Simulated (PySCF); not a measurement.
# Computed and published core binding energies of 1,3-butadiene

Measured values to reproduce (core binding energies): C 1s of C1/C4 290.25 eV [1]; C 1s of C2/C3 290.85 eV [1]. Sources and the comparison follow the method.

1,3-butadiene, C₄H₆.
Bonds: C1–C2 (double), C2–C3, C3–C4 (double). Hydrogens: H5, H6 on C1; H7 on C2; H8 on C3; H9, H10 on C4.

Computed with delta-SCF UKS SCAN, pcX-2 on the ionised atom, pcseg-1 elsewhere, spin-free X2C in PySCF 2.14.0. Vertical ΔSCF values, vacuum level as zero.

```tsv
atom	environment	level	this calculation (eV)	reference (eV)	difference (eV)	source
C1/C4	terminal =CH2 carbon	C 1s	289.94	290.25	-0.31	[1]
C2/C3	alkene CH carbon	C 1s	290.65	290.85	-0.20	[1]
```

[1] measured, gas; Wang, Chong, Molecules 2025, 30, 2887 (The role of exchange energy in modeling core-electron binding energies of strongly polar bonds) Note: vertical; atom not marked in the table; assigned by its charge column.

Problem. How well does this level of theory reproduce the measurements here?

Solution. Over the 2 different measured values (2 distinct lines) the mean signed difference is -0.26 eV, the mean unsigned one 0.26 eV and the largest 0.31 eV. The calculation is vertical and has no vibrational structure, and measured positions depend on the energy calibration.

The listed C 1s values span 0.71 eV, from C1/C4 (bonded to C (double bond) and 2 H) to C2/C3 (bonded to C (double bond), C and H).

The first atom of each set that the bonding makes equivalent was ionised and stands for the set. The unrestricted hole states depart most from a pure doublet (⟨S²⟩ = 0.75; over 0.85 named) for C 1s of C2/C3 (0.89), which makes this value less certain. Geometry: GFN2-xTB, one conformer, isolated molecule.

The run took 8.2 s of wall time on one thread of an Arm Neoverse V2, shared host.

Conformer computed: `[CH2:1]=[CH:2][CH:3]=[CH2:4]`: C1–C2–C3–C4 180°.
